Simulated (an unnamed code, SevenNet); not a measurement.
Zinc-blende AlAs, enthalpy of formation

Reference value: -0.61 eV/atom (measured, 298 K, not corrected to a static lattice; as tabulated in Zhang et al. (2018), doi:10.1038/s41524-018-0065-z).

**Question.** Which of these levels comes closest to the reference?
A) PBEsol (unnamed code)
B) HSE06 (unnamed code)
C) PBE (unnamed code)
D) SevenNet-l3i5 (SevenNet)

**Answer.** B, HSE06 (unnamed code)

| level (code) | value (eV/atom) | difference (eV/atom) |
|---|---|---|
| SevenNet-l3i5 (SevenNet) | -0.507 | +0.103 |
| PBE (unnamed code) | -0.488 | +0.122 |
| PBEsol (unnamed code) | -0.435 | +0.175 |
| HSE06 (unnamed code) | -0.610 | 0.000 |

The best agreement in this table is that of HSE06 (0.000 eV/atom). PBEsol (+0.175 eV/atom) misses by most. Within 0.2 eV/atom: SevenNet-l3i5, PBE, PBEsol, HSE06. The lowest first-principles rung that does so: DFT without exact exchange (PBE, PBEsol).

The measured value isn't corrected to a static lattice, so vibrations enter the comparison.  HSE06: hybrids on metals are sensitive to the k mesh and can open a false gap. AlAs is taken at each level's own relaxed cell; the HSE06 energies of the elements Al and As are from single-point runs. The unnamed code's density-functional and Hartree–Fock values are scalar-relativistic unless marked +SOC, with PAW data made under PBE.

Machine-learned potentials (SevenNet-l3i5) are trained on DFT data, which may include these solids.

Differences are worked out from the printed values.
